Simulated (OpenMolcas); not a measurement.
# C2H8Si (dimethylsilane) at B3LYP/6-31G(d) (Cartesian functions)

Wanted: energy and forces of C2H8Si (dimethylsilane). 

The results are computed with OpenMolcas 26.06.

**The experiment to reproduce.**

NIST CCCBDB quotes, for the gas: dipole moment 0.75 D.

The runs below are set against these values where they give the same quantity.

### 1 Starting point

C2H8Si: 11 atoms, total charge 0, spin state singlet. As SMILES, `C[SiH2]C`. The shape is that of a PBE0-D4/def2-TZVP optimisation.

Bond lengths: C1–Si2 1.872 Å, Si2–C3 1.872 Å, C1–H4 1.092 Å, C1–H5 1.093 Å, C1–H6 1.093 Å, Si2–H7 1.491 Å, Si2–H8 1.491 Å, C3–H9 1.093 Å, C3–H10 1.092 Å, C3–H11 1.093 Å. Some angles: C1–Si2–C3 111.5°, C1–Si2–H7 109.5°, C1–Si2–H8 109.5°, C3–Si2–H7 109.5°, C3–Si2–H8 109.5°, Si2–C1–H4 111.0°, Si2–C1–H5 110.9°, Si2–C1–H6 110.9°, Si2–C3–H9 110.9°, Si2–C3–H10 111.0°.

### 2 Energy and gradient at B3LYP/6-31G(d) (Cartesian functions)

File struct.xyz:

```xyz
11

C     -1.050200     0.967200    -0.661200
Si    -0.309200    -0.653200    -0.087600
C      1.346600    -0.392300     0.745700
H     -2.015800     0.806900    -1.146100
H     -0.391700     1.464600    -1.377800
H     -1.204900     1.644900     0.182100
H     -0.139900    -1.564200    -1.256100
H     -1.245100    -1.319300     0.863300
H      2.058200     0.075200     0.060400
H      1.772600    -1.342000     1.077400
H      1.244800     0.255200     1.620300
```

File mol.input:

```
&GATEWAY
  BasLib=$CurrDir
  Coord=struct.xyz
  Basis=6-31Gs
  Group=NoSym

&SEWARD
  GridInput
  Grid=UltraFine
  End of Grid

&SCF
  KSDFT=B3LYP
  Thresholds=1e-10 1e-07 1e-07 1e-05
  PrOrbitals=1 1

&ALASKA
```

The basis set 6-31G* is read from a file made from the Basis Set Exchange's data (not shown).

Started as:

```bash
$ export MOLCAS_MEM=1860
$ pymolcas mol.input > mol.log
```

Standard output:

```text
--- Start Module: gateway ---
[...]
--- Stop Module: gateway /rc=_RC_ALL_IS_WELL_ ---
[...]
      Basis functions           65
[...]
--- Start Module: scf ---
[...]
       Convergence after  12 Iterations
[...]
::    Total KS-DFT energy                            -370.5376345694
[...]
      Total spin, S                                     0.0000000000
[...]
      Total electronic charge=   34.000000
      Total            charge=   -0.000000
[...]
      Dipole Moment (debye):
      Origin of the operator (angstrom)=   -0.0835   -0.1891   -0.0235
                   X=  3.6084E-01               Y=  7.4321E-01               Z=  1.0239E-01           Total=  8.3250E-01
      Quadrupole Moment (debye*angstrom):
[...]
--- Stop Module: scf /rc=_RC_ALL_IS_WELL_ ---
[...]
--- Start Module: alaska ---
[...]
 *              Molecular gradients               *
 **************************************************
  Irreducible representation: a
 ------------------------------------------------------------------------------------------
                              X                       Y                       Z
 ------------------------------------------------------------------------------------------
  C1                1.36639583932308E-03   -2.16031646062387E-03    1.01606170236757E-03
  SI2               2.53306544802090E-03    5.29972798028933E-03    7.25230775551422E-04
  C3               -2.45923675888182E-03    3.04442726737075E-05   -1.27809807668466E-03
  H4                2.05963880237325E-03   -4.06394965616452E-04    1.11688768866047E-03
  H5               -8.20218836934616E-04   -1.52626748433748E-03    1.46550998730000E-03
  H6                5.84542844584646E-04   -1.86741006362778E-03   -1.24526775318223E-03
  H7                1.24698192086270E-04    6.36732272673246E-04    4.13738021048715E-04
  H8                4.78214049783876E-04    5.70668996915158E-04   -2.56251292364063E-04
[...]
--- Stop Module: alaska /rc=_RC_ALL_IS_WELL_ ---
[...]
```

It took 29 s on 1 thread of Intel Xeon Platinum 8375C at 2.90GHz (Ice Lake), shared host; peak memory 0.41 GiB.

### 3 Outcome

At B3LYP/6-31G* (Cartesian functions):

```
                quantity          value
            total energy  -370.53763 Eh
           dipole moment         0.83 D
             HOMO energy       -8.39 eV
             LUMO energy        1.59 eV
           HOMO–LUMO gap        9.98 eV
largest force on an atom     0.304 eV/Å
```

In words: Mulliken charges run from -0.66 on C1 to +0.50 on Si2. The largest force is 0.30 eV/Å: the shape isn't a stationary point for this species at this level. Experiment gives 0.75 D for the dipole moment (NIST CCCBDB), so the computed value is 0.08 D (11 %) too high.
